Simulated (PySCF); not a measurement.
# OCS (carbonyl sulfide): CCSD(T)/STO-6G

Aim: the energy change on altering one bond length of OCS (carbonyl sulfide) at CCSD(T)/STO-6G, from 2 runs. 

Program for the calculation: PySCF 2.14.0.

7 further runs of the same task are left out: 7 set aside as unsound or not needed.

**Experimental background.**

Microwave absorption spectroscopy gives ground-state bond lengths of $116 \pm 2$ pm for O–C and $156 \pm 3$ pm for C–S, quoted from earlier work [4]. These margins are unusually wide for microwave work on so small a molecule.

Laser-induced electron diffraction images the molecule within femtoseconds of ionization. For a cold beam of nearly pure ground-state OCS, a fit of scattering theory to the data gives $115 \pm 3$ pm for O–C and $155 \pm 4$ pm for C–S [4]. Both agree with the microwave values within the uncertainties. Freeing the O–S distance in the fit gives 270 pm, which the source takes as a linear molecule without sign of stretching [4].

Infrared spectroscopy of ices gives band positions for OCS in condensed surroundings. The C–O stretch lies at $2049\ \mathrm{cm^{-1}}$ in solid OCS on compact amorphous solid water at 10 K [2], and near $2040\ \mathrm{cm^{-1}}$ for OCS formed in irradiated CO:H$_2$S ice at 6 and 25 K [3]. In irradiated $^{13}$C$^{18}$O:CS$_2$ ice at 7 K, $^{18}$O$^{13}$CS is clearly identified at $1955\ \mathrm{cm^{-1}}$, whereas the $^{18}$OCS feature at $2009\ \mathrm{cm^{-1}}$ overlaps with C$_3$S$_2$ bands [3]. A band at $860\ \mathrm{cm^{-1}}$, seen when OCS and H atoms are codeposited on the water ice at 10 K, is assigned to the C–S stretch [2]. A harmonic calculation on the free molecule should place the C–O stretch higher, because anharmonicity lowers the fundamental by roughly $30\ \mathrm{cm^{-1}}$ and the ice lowers it further.

Infrared measurements in liquid argon give complexation enthalpies, from which energies for the isolated tetrel-bonded complexes are derived with large computed solvation, thermal and zero-point corrections: $-14.1 \pm 0.9$ kJ/mol with trimethylamine and $-13.6 \pm 1.2$ kJ/mol with dimethyl ether [1]. The difference lies within the uncertainties.

The experimental dipole moment, quoted from earlier work, is 0.715 D, described as pointing from O to S [1].

Sources

[1] "A Combined Experimental/Quantum-Chemical Study of Tetrel, Pnictogen, and Chalcogen Bonds of Linear Triatomic Molecules" (2021, doi:10.3390/molecules26226767)
[2] "Successive H-atom addition to solid OCS on compact amorphous solid water" (2021, arXiv:2109.02296)
[3] "Ice origins of OCS and chemistry of CS2-bearing ice mantles" (2024, arXiv:2410.07736)
[4] "Atomic-resolution imaging of carbonyl sulfide by laser-induced electron diffraction" (2019, arXiv:1905.03541)

The runs below aren't set against these values.

## 1. The system as given

The species is OCS (3 atoms), meant as a singlet with charge 0. SMILES: `O=C=S`. The shape is that of a PBE0-D4/def2-TZVP optimisation.

Bond lengths: O1–C2 1.152 Å, C2–S3 1.558 Å. Angles: O1–C2–S3 180.0°.

## 2. The energy at CCSD(T)/STO-6G

File start.xyz:

```xyz
3

O      0.921990     0.684410     0.582150
C      0.096740     0.071800     0.061080
S     -1.018720    -0.756210    -0.643230
```

File job.py:

```python
from pyscf import gto, scf, cc

mol = gto.M(
    atom='start.xyz',
    spin=0,
    verbose=3,
    charge=0,
    max_memory=1860,
    basis='sto-6g',
)

mf = scf.RHF(mol)
mf.conv_tol = 1e-10
mf.kernel()
if not mf.converged:
    mf = mf.newton().run(mf.mo_coeff, mf.mo_occ)

mycc = cc.CCSD(mf, frozen=7)
mycc.kernel()
e_t = mycc.ccsd_t()
etot = mycc.e_tot + e_t
print('E = %.10f Eh' % etot)
```

The run is started by

```console
$ OMP_NUM_THREADS=1 python job.py
```

Standard output:

```text
converged SCF energy = -508.474055211443
E(CCSD) = -508.6496649892591  E_corr = -0.1756097778164345
CCSD(T) correction = -0.0176570778416284
E = -508.6673220671 Eh
```

Run time: 0.72 s. Hardware: 1 thread of Arm Neoverse V2, shared host; peak memory 0.1 GiB.

## 3. The distorted shape at the same level

File calc.py:

```python
from pyscf import gto, cc

mol = gto.M(
    atom='''
O      2.796269     2.075707     1.765582
C      1.236773     0.918042     0.780903
S     -1.925102    -1.429030    -1.215529
''',
    max_memory=1860,
    unit='bohr',
    verbose=4,
    basis='sto-6g',
)

mf = mol.RHF()
mf.conv_tol = 1e-10
mf.kernel()
if not mf.converged:
    mf = mf.newton().run(mf.mo_coeff, mf.mo_occ)

mycc = cc.CCSD(mf, frozen=7)
mycc.kernel()
e_t = mycc.ccsd_t()
energy = mycc.e_tot + e_t
print(f'total energy: {energy:.8f} hartree')
```

The run is started by

```console
$ OMP_NUM_THREADS=1 python calc.py
```

Standard output:

```text
PySCF version 2.14.0

[INPUT] num. atoms = 3
[INPUT] num. electrons = 30
[INPUT] charge = 0
[INPUT] spin (= nelec alpha-beta = 2S) = 0
[INPUT] symmetry False subgroup None
[INPUT] Mole.unit = bohr
[INPUT] Symbol           X                Y                Z      unit          X                Y                Z       unit  Magmom
[INPUT]  1 O      1.479721830402   1.098416840947   0.934305758411 AA    2.796269000000   2.075707000000   1.765582000000 Bohr   0.0
[INPUT]  2 C      0.654472086681   0.485806905067   0.413236071539 AA    1.236773000000   0.918042000000   0.780903000000 Bohr   0.0
[INPUT]  3 S     -1.018720107097  -0.756210109721  -0.643230246012 AA   -1.925102000000  -1.429030000000  -1.215529000000 Bohr   0.0

nuclear repulsion = 63.2030306093041
number of shells = 11
number of NR pGTOs = 114
number of NR cGTOs = 19
basis = sto-6g
ecp = {}

******** <class 'pyscf.scf.hf.RHF'> ********
method = RHF
initial guess = minao
damping factor = 0
level_shift factor = 0
DIIS = <class 'pyscf.scf.diis.CDIIS'>
diis_start_cycle = 1
diis_space = 8
diis_damp = 0
SCF conv_tol = 1e-10
SCF conv_tol_grad = None
SCF max_cycles = 50
direct_scf = True
direct_scf_tol = 1e-13
Set gradient conv threshold to 1e-05
Initial guess from minao.
init E= -508.079128387924
  HOMO = -0.234559493699728  LUMO = -0.0874598919398352  gap/eV = 4.00278
cycle= 1 E= -508.074949257413  delta_E= 0.00418  |g|= 0.777  |ddm|= 2.64
  HOMO = -0.103881454178086  LUMO = 0.0637850400920573  gap/eV = 4.56244
cycle= 2 E= -508.221884129531  delta_E= -0.147  |g|= 0.608  |ddm|= 1.77
  HOMO = -0.178134160219167  LUMO = 0.205071783961171  gap/eV = 10.42756
cycle= 3 E= -508.345191464911  delta_E= -0.123  |g|= 0.087  |ddm|= 0.79
  HOMO = -0.224639641096437  LUMO = 0.218193443737285  gap/eV = 12.05010
cycle= 4 E= -508.353684993861  delta_E= -0.00849  |g|= 0.0374  |ddm|= 0.287
  HOMO = -0.210980739998674  LUMO = 0.233548693984411  gap/eV = 12.09626
cycle= 5 E= -508.355052617603  delta_E= -0.00137  |g|= 0.00696  |ddm|= 0.131
  HOMO = -0.20964832863544  LUMO = 0.231307761290748  gap/eV = 11.99903
cycle= 6 E= -508.355116492427  delta_E= -6.39e-05  |g|= 0.00102  |ddm|= 0.0376
  HOMO = -0.209945776274309  LUMO = 0.231745011483324  gap/eV = 12.01902
cycle= 7 E= -508.355116950368  delta_E= -4.58e-07  |g|= 0.000167  |ddm|= 0.00224
  HOMO = -0.20992405660304  LUMO = 0.231761859679843  gap/eV = 12.01889
cycle= 8 E= -508.355116965579  delta_E= -1.52e-08  |g|= 3.62e-05  |ddm|= 0.000578
  HOMO = -0.209925368238738  LUMO = 0.231751704259831  gap/eV = 12.01865
cycle= 9 E= -508.355116966556  delta_E= -9.78e-10  |g|= 6.61e-06  |ddm|= 0.000122
  HOMO = -0.209926491871813  LUMO = 0.231756139202946  gap/eV = 12.01880
cycle= 10 E= -508.355116966569  delta_E= -1.31e-11  |g|= 7.69e-07  |ddm|= 1.29e-05
  HOMO = -0.209926641683499  LUMO = 0.231755468701945  gap/eV = 12.01878
Extra cycle  E= -508.35511696657  delta_E= -7.96e-13  |g|= 4.45e-07  |ddm|= 1.69e-06
converged SCF energy = -508.35511696657

******** <class 'pyscf.cc.ccsd.CCSD'> ********
CC2 = 0
CCSD nocc = 8, nmo = 12
frozen orbitals 7
max_cycle = 50
direct = 0
conv_tol = 1e-07
conv_tol_normt = 1e-05
diis_space = 6
diis_start_cycle = 0
diis_start_energy_diff = 1e+09
Init t2, MP2 energy = -508.50512128403  E_corr(MP2) -0.150004317459894
Init E_corr(CCSD) = -0.150004317459986
cycle = 1  E_corr(CCSD) = -0.143061332762826  dE = 0.0069429847  norm(t1,t2) = 0.0845554
cycle = 2  E_corr(CCSD) = -0.155892021439084  dE = -0.0128306887  norm(t1,t2) = 0.0345976
cycle = 3  E_corr(CCSD) = -0.155527130652453  dE = 0.000364890787  norm(t1,t2) = 0.0202487
cycle = 4  E_corr(CCSD) = -0.159652212901416  dE = -0.00412508225  norm(t1,t2) = 0.0151721
cycle = 5  E_corr(CCSD) = -0.160704592793562  dE = -0.00105237989  norm(t1,t2) = 0.00860333
cycle = 6  E_corr(CCSD) = -0.160767601547087  dE = -6.30087535e-05  norm(t1,t2) = 0.00391885
cycle = 7  E_corr(CCSD) = -0.160748505759547  dE = 1.90957875e-05  norm(t1,t2) = 0.00146776
cycle = 8  E_corr(CCSD) = -0.160740187523838  dE = 8.31823571e-06  norm(t1,t2) = 0.000426912
cycle = 9  E_corr(CCSD) = -0.160734816715179  dE = 5.37080866e-06  norm(t1,t2) = 0.000276703
cycle = 10  E_corr(CCSD) = -0.160716955056874  dE = 1.78616583e-05  norm(t1,t2) = 0.000205085
cycle = 11  E_corr(CCSD) = -0.160717452531909  dE = -4.97475036e-07  norm(t1,t2) = 0.000108488
cycle = 12  E_corr(CCSD) = -0.160712960874219  dE = 4.49165769e-06  norm(t1,t2) = 5.31544e-05
cycle = 13  E_corr(CCSD) = -0.160712768834368  dE = 1.92039851e-07  norm(t1,t2) = 2.49363e-05
cycle = 14  E_corr(CCSD) = -0.160712076430642  dE = 6.92403726e-07  norm(t1,t2) = 1.50935e-05
cycle = 15  E_corr(CCSD) = -0.160710911810975  dE = 1.16461967e-06  norm(t1,t2) = 9.06998e-06
cycle = 16  E_corr(CCSD) = -0.160710675751746  dE = 2.36059229e-07  norm(t1,t2) = 3.72041e-06
cycle = 17  E_corr(CCSD) = -0.160710555698983  dE = 1.20052763e-07  norm(t1,t2) = 1.26778e-06
cycle = 18  E_corr(CCSD) = -0.160710539602037  dE = 1.60969461e-08  norm(t1,t2) = 5.62487e-07
CCSD converged
E(CCSD) = -508.5158275061723  E_corr = -0.1607105396020372
CCSD(T) correction = -0.00877810472132389
total energy: -508.52460561 hartree
```

Wall time 0.84 s (1 thread of Arm Neoverse V2, shared host); peak memory 0.12 GiB.

## 4. Outcome

At CCSD(T)/STO-6G, 7 core orbitals frozen:

| quantity | value |
| --- | --- |
| first shape: total energy | -508.66732 Eh |
| first shape: dipole moment (Hartree–Fock density) | 0.19 D |
| first shape: HOMO energy (Hartree–Fock orbitals) | -7.65 eV |
| first shape: LUMO energy (Hartree–Fock orbitals) | 7.54 eV |
| first shape: HOMO–LUMO gap (Hartree–Fock orbitals) | 15.20 eV |
| first shape: correlation energy (7 core orbitals frozen) | -193.3 mEh |
| first shape: (T) correction | -17.66 mEh |
| first shape: T1 diagnostic | 0.021 |
| distorted shape: total energy | -508.52461 Eh |
| distorted shape: dipole moment (Hartree–Fock density) | 1.28 D |
| distorted shape: HOMO energy (Hartree–Fock orbitals) | -5.71 eV |
| distorted shape: LUMO energy (Hartree–Fock orbitals) | 6.31 eV |
| distorted shape: HOMO–LUMO gap (Hartree–Fock orbitals) | 12.02 eV |
| distorted shape: correlation energy (7 core orbitals frozen) | -169.5 mEh |
| distorted shape: (T) correction | -8.78 mEh |
| distorted shape: T1 diagnostic | 0.022 |
| energy change with the C2–S3 bond stretched from 1.558 to 2.336 Å | 3.884 eV |

In words: With the C2–S3 bond stretched from 1.558 to 2.336 Å the energy rises by 3.88 eV (90 kcal/mol). The first shape isn't relaxed at this level, so the change isn't measured from a minimum. The minimal basis adds a large error of its own. The T1 diagnostic (first shape) of 0.021 is above the customary mark for such species, so a single reference may not serve. Mulliken charges (first shape) of the mean-field density run from -0.21 on O1 to +0.13 on C2; they depend strongly on the basis. The triples (first shape) make up 9.1 % of the correlation energy. The T1 diagnostic (distorted shape) of 0.022 is above the customary mark for such species, so a single reference may not serve. Mulliken charges (distorted shape) of the mean-field density run from -0.17 on O1 to +0.24 on C2; they depend strongly on the basis.
